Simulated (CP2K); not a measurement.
**SiH3Cl (chlorosilane) at revPBE-D3(BJ)/TZV2P-MOLOPT-PBE-GTH (core potential)**

Aim: the energy change on altering one bond length of SiH3Cl (chlorosilane) at revPBE-D3(BJ)/TZV2P-MOLOPT-PBE-GTH (core potential), from 2 runs. 

Program for the calculation: CP2K 2026.2.

2 further runs of the same task are left out: 1 that didn't finish, 1 set aside as unsound or not needed.

**Experimental background.**

From NIST CCCBDB, for the gas: dipole moment 1.31 D.

The results are compared with them further down.

**1. The system as given**

SiH3Cl: 5 atoms, total charge 0, spin state singlet. As SMILES, `[SiH3]Cl`. The shape is that of a PBE0-D4/def2-TZVP optimisation.

Bond lengths: Si1–Cl2 2.054 Å, Si1–H3 1.481 Å, Si1–H4 1.481 Å, Si1–H5 1.481 Å. Angles: Cl2–Si1–H3 108.5°, Cl2–Si1–H4 108.5°, Cl2–Si1–H5 108.5°, H3–Si1–H4 110.4°, H3–Si1–H5 110.4°, H4–Si1–H5 110.4°.

**2. A single-point energy at revPBE-D3(BJ)/TZV2P-MOLOPT-PBE-GTH (core potential)**

Input file molecule.xyz:

```xyz
5

Si    -0.112000     0.018600    -0.030900
Cl     1.838300    -0.513500     0.329900
H     -0.950900    -0.488300     1.079100
H     -0.534700    -0.585700    -1.314900
H     -0.190800     1.495400    -0.104700
```

Input file job.inp:

```
&GLOBAL
  PROJECT job
  RUN_TYPE ENERGY
  PRINT_LEVEL MEDIUM
&END GLOBAL

&FORCE_EVAL
  METHOD QUICKSTEP
  &DFT
    BASIS_SET_FILE_NAME BASIS_MOLOPT_UZH
    POTENTIAL_FILE_NAME POTENTIAL_UZH
    CHARGE 0
    MULTIPLICITY 1
    &QS
      METHOD GPW
      EPS_DEFAULT 1.0E-10
    &END QS
    &MGRID
      CUTOFF 400
      REL_CUTOFF 50
      NGRIDS 4
    &END MGRID
    &POISSON
      PERIODIC NONE
      POISSON_SOLVER MULTIPOLE
    &END POISSON
    &SCF
      SCF_GUESS ATOMIC
      EPS_SCF 1.0E-06
      MAX_SCF 100
      ADDED_MOS 3
      &DIAGONALIZATION
        ALGORITHM STANDARD
      &END DIAGONALIZATION
      &MIXING
        METHOD PULAY_MIXING
        ALPHA 0.3
        NBUFFER 4
      &END MIXING
    &END SCF
    &XC
      &XC_FUNCTIONAL
        &PBE
          PARAMETRIZATION REVPBE
        &END PBE
      &END XC_FUNCTIONAL
      &VDW_POTENTIAL
        POTENTIAL_TYPE PAIR_POTENTIAL
        &PAIR_POTENTIAL
          TYPE DFTD3(BJ)
          PARAMETER_FILE_NAME dftd3.dat
          REFERENCE_FUNCTIONAL revPBE
          R_CUTOFF 15
        &END PAIR_POTENTIAL
      &END VDW_POTENTIAL
    &END XC
    &PRINT
      &MOMENTS
        PERIODIC F
        REFERENCE COM
        MAX_MOMENT 1
      &END MOMENTS
      &MO ON
        ENERGIES T
        OCCUPATION_NUMBERS T
        NDIGITS 6
        &EACH
          QS_SCF 0
        &END EACH
        ADD_LAST NUMERIC
      &END MO
      &HIRSHFELD OFF
      &END HIRSHFELD
    &END PRINT
  &END DFT
  &SUBSYS
    &CELL
      ABC [angstrom] 9.8 9.1 9.4
      PERIODIC NONE
    &END CELL
    &TOPOLOGY
      COORD_FILE_NAME molecule.xyz
      COORD_FILE_FORMAT XYZ
      &CENTER_COORDINATES
      &END CENTER_COORDINATES
    &END TOPOLOGY
    &KIND Si
      BASIS_SET TZV2P-MOLOPT-PBE-GTH-q4
      POTENTIAL GTH-PBE-q4
    &END KIND
    &KIND Cl
      BASIS_SET TZV2P-MOLOPT-PBE-GTH-q7
      POTENTIAL GTH-PBE-q7
    &END KIND
    &KIND H
      BASIS_SET TZV2P-MOLOPT-PBE-GTH-q1
      POTENTIAL GTH-PBE-q1
    &END KIND
  &END SUBSYS
&END FORCE_EVAL
```

Started as:

```
$ OMP_NUM_THREADS=1 cp2k.psmp job.inp > job.out
```

The log of the run (excerpt; [...] marks lines left out):

```text
CP2K| version string:                                       CP2K version 2026.2
[...]
 GLOBAL| Method name                                                        CP2K
[...]
 GLOBAL| Run type                                                         ENERGY
[...]
 DFT| Spin restricted Kohn-Sham (RKS) calculation                            RKS
 DFT| Multiplicity                                                             1
[...]
 DFT| Charge                                                                   0
[...]
 FUNCTIONAL| PBE:
[...]
 QS| Method:                                                                 GPW
[...]
 QS| Density cutoff [a.u.]:                                                200.0
[...]
 QS| Relative density cutoff [a.u.]:                                        25.0
[...]
                             - Atoms:                                          5
[...]
                             - Spherical basis functions:                    100
[...]
 Number of electrons:                                                         14
[...]
     1 NoMix/Diag. 0.30E+00    1.1     0.69346450       -20.4891709541 -2.05E+01
[...]
    18 Pulay/Diag. 0.30E+00    1.2     0.00000051       -20.7544106209  1.91E-07
  *** SCF run converged in    18 steps ***
[...]
  Overlap energy of the core charge distribution:               0.00000003156284
  Self energy of the core charge distribution:                -48.17898314088676
  Core Hamiltonian energy:                                     11.40453689679639
  Hartree energy:                                              21.23924378946992
  Exchange-correlation energy:                                 -5.21176735494976
  Dispersion energy:                                           -0.00744084291712
  Total energy:                                               -20.75441062092449
[...]
                     Mulliken Population Analysis
 #  Atom  Element  Kind  Atomic population                           Net charge
       1     Si       1          3.476135                              0.523865
       2     Cl       2          7.297472                             -0.297472
       3     H        3          1.075983                             -0.075983
       4     H        3          1.075585                             -0.075585
       5     H        3          1.074825                             -0.074825
 # Total charge                             14.000000                  0.000000
[...]
  Dipole moment [Debye]
    X= -0.1142676E+01 Y=  0.3210002E+00 Z= -0.2151118E+00  Total=      1.2062434
 ENERGY| Total FORCE_EVAL ( QS ) energy [hartree]            -20.754410620924485
[...]
```

It took 23 s on 1 thread of Arm Neoverse V1, shared host; peak memory 1 GiB.

**3. The distorted shape**

Input file molecule.inp:

```
&GLOBAL
    PROJECT molecule
    RUN_TYPE ENERGY
    PRINT_LEVEL MEDIUM
&END GLOBAL

&FORCE_EVAL
    METHOD Quickstep
    &DFT
        BASIS_SET_FILE_NAME BASIS_MOLOPT_UZH
        POTENTIAL_FILE_NAME POTENTIAL_UZH
        &QS
            METHOD GPW
            EPS_DEFAULT 1.0E-10
        &END QS
        &MGRID
            CUTOFF 400
            REL_CUTOFF 50
            NGRIDS 4
        &END MGRID
        &POISSON
            PERIODIC NONE
            POISSON_SOLVER MULTIPOLE
        &END POISSON
        &SCF
            SCF_GUESS ATOMIC
            EPS_SCF 1.0E-06
            MAX_SCF 150
            ADDED_MOS 3
            &DIAGONALIZATION
                ALGORITHM STANDARD
            &END DIAGONALIZATION
            &MIXING
                METHOD PULAY_MIXING
                ALPHA 0.2
                NBUFFER 8
            &END MIXING
        &END SCF
        &XC
            &XC_FUNCTIONAL
                &PBE
                    PARAMETRIZATION REVPBE
                &END PBE
            &END XC_FUNCTIONAL
            &VDW_POTENTIAL
                POTENTIAL_TYPE PAIR_POTENTIAL
                &PAIR_POTENTIAL
                    TYPE DFTD3(BJ)
                    PARAMETER_FILE_NAME dftd3.dat
                    REFERENCE_FUNCTIONAL revPBE
                    R_CUTOFF 15
                &END PAIR_POTENTIAL
            &END VDW_POTENTIAL
        &END XC
        &PRINT
            &MOMENTS
                PERIODIC F
                REFERENCE COM
                MAX_MOMENT 1
            &END MOMENTS
            &MO ON
                ENERGIES T
                OCCUPATION_NUMBERS T
                NDIGITS 6
                &EACH
                    QS_SCF 0
                &END EACH
                ADD_LAST NUMERIC
            &END MO
            &HIRSHFELD OFF
            &END HIRSHFELD
        &END PRINT
    &END DFT
    &SUBSYS
        &CELL
            ABC 9.8 10.9 9.4
            PERIODIC NONE
        &END CELL
        &COORD
            Si     4.344300     4.127685     4.787000
            Cl     6.294600     3.595585     5.147800
            H      3.505400     3.620785     5.897000
            H      3.921600     3.523385     3.503000
            H      4.170942     7.376615     4.624642
        &END COORD
        &KIND Si
            BASIS_SET TZV2P-MOLOPT-PBE-GTH-q4
            POTENTIAL GTH-PBE-q4
        &END KIND
        &KIND Cl
            BASIS_SET TZV2P-MOLOPT-PBE-GTH-q7
            POTENTIAL GTH-PBE-q7
        &END KIND
        &KIND H
            BASIS_SET TZV2P-MOLOPT-PBE-GTH-q1
            POTENTIAL GTH-PBE-q1
        &END KIND
    &END SUBSYS
&END FORCE_EVAL
```

Started as:

```
$ OMP_NUM_THREADS=1 cp2k.psmp -i molecule.inp -o molecule.out
```

The log of the run (excerpt; [...] marks lines left out):

```text
CP2K| version string:                                       CP2K version 2026.2
[...]
 GLOBAL| Method name                                                        CP2K
[...]
 GLOBAL| Run type                                                         ENERGY
[...]
 GENERATE| WARNING:: No connections detected for Hydrogen - Atom Nr:         5 !
 GENERATE|  Preliminary Number of Bonds generated:                             0
 GENERATE|  Achieved consistency in connectivity generation.
[...]
 DFT| Spin restricted Kohn-Sham (RKS) calculation                            RKS
 DFT| Multiplicity                                                             1
[...]
 DFT| Charge                                                                   0
[...]
 FUNCTIONAL| PBE:
[...]
 QS| Method:                                                                 GPW
[...]
 QS| Density cutoff [a.u.]:                                                200.0
[...]
 QS| Relative density cutoff [a.u.]:                                        25.0
[...]
                             - Atoms:                                          5
[...]
                             - Spherical basis functions:                    100
[...]
 Number of electrons:                                                         14
[...]
     1 NoMix/Diag. 0.20E+00    1.3     0.66395353       -20.4059490717 -2.04E+01
[...]
    19 Pulay/Diag. 0.20E+00    1.4     0.00000089       -20.6033948059 -2.19E-07
  *** SCF run converged in    19 steps ***
[...]
  Overlap energy of the core charge distribution:               0.00000002130485
  Self energy of the core charge distribution:                -48.17898314088676
  Core Hamiltonian energy:                                     11.16393542594284
  Hartree energy:                                              21.46816441795739
  Exchange-correlation energy:                                 -5.04909887766898
  Dispersion energy:                                           -0.00741265259498
  Total energy:                                               -20.60339480594565
[...]
  Dipole moment [Debye]
    X= -0.6359501E+00 Y= -0.1976253E+01 Z= -0.3144952E-01  Total=      2.0762944
 ENERGY| Total FORCE_EVAL ( QS ) energy [hartree]            -20.603394805945651
[...]
```

It took 27 s on 1 thread of Arm Neoverse V1, shared host; peak memory 1.3 GiB.

**4. What came out**

Level: revPBE-D3(BJ)/TZV2P-MOLOPT-PBE-GTH (core potential).

| quantity | value |
| --- | --- |
| first shape: total energy | -20.75441 Eh |
| first shape: dipole moment | 1.21 D |
| first shape: HOMO energy | -7.62 eV |
| first shape: LUMO energy | -0.91 eV |
| first shape: HOMO–LUMO gap | 6.71 eV |
| first shape: dispersion energy | -19.54 kJ/mol |
| distorted shape: total energy | -20.60339 Eh |
| distorted shape: dipole moment | 2.08 D |
| distorted shape: HOMO energy | -5.84 eV |
| distorted shape: LUMO energy | -4.52 eV |
| distorted shape: HOMO–LUMO gap | 1.33 eV |
| distorted shape: dispersion energy | -19.46 kJ/mol |
| energy change with the Si1–H5 bond stretched from 1.481 to 3.258 Å | 4.109 eV |

What this shows: One bond (distorted shape) is far stretched, which a spin-restricted single reference describes badly; a broken-symmetry solution may lie lower. With the Si1–H5 bond stretched from 1.481 to 3.258 Å the energy rises by 4.11 eV (95 kcal/mol). The first shape isn't relaxed at this level, so the change isn't measured from a minimum. A restricted reference can't describe the breaking bond well at this length. The measured dipole moment is 1.31 D (NIST CCCBDB); the computed value is 0.10 D (8 %) too low.
